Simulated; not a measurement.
K$_{2}$O (anti-fluorite, Fm-3m), the unnamed program at the LDA level (PAW), all energies at zero smearing, with the estimated change up to a 700 eV cutoff added, with one set of potentials and settings (totals compare only within such a set). Cell of 3 atoms (2 K, 1 O): -3548.730 eV.

| element | reference phase | E (eV/atom) |
|---|---|---|
| K | R-3m, 3 atoms in the cell | -1496.2508 |
| O | C2/m, 4 atoms in the cell, spin-polarised | -552.6518 |

Formation energy per atom, worked out: (-3548.730 − 2×(-1496.2508) − 1×(-552.6518))/3 = -1.192 eV/atom (-115 kJ per mol of atoms), at 0 K, without zero-point energy or fitted corrections.

Measured, for comparison: ΔH_f (eV/atom) -1.25 [room temperature; 298 K; as given in arXiv:1811.08952] against -1.19. The calculation is for a static lattice.

Symmetry was held in the LDA relaxation; phonons on a q-mesh show no instability. The references are the lowest solids computed at this level, not always the standard phases (solids in place of the gases).

Potentials: the later of the program's two PAW sets.
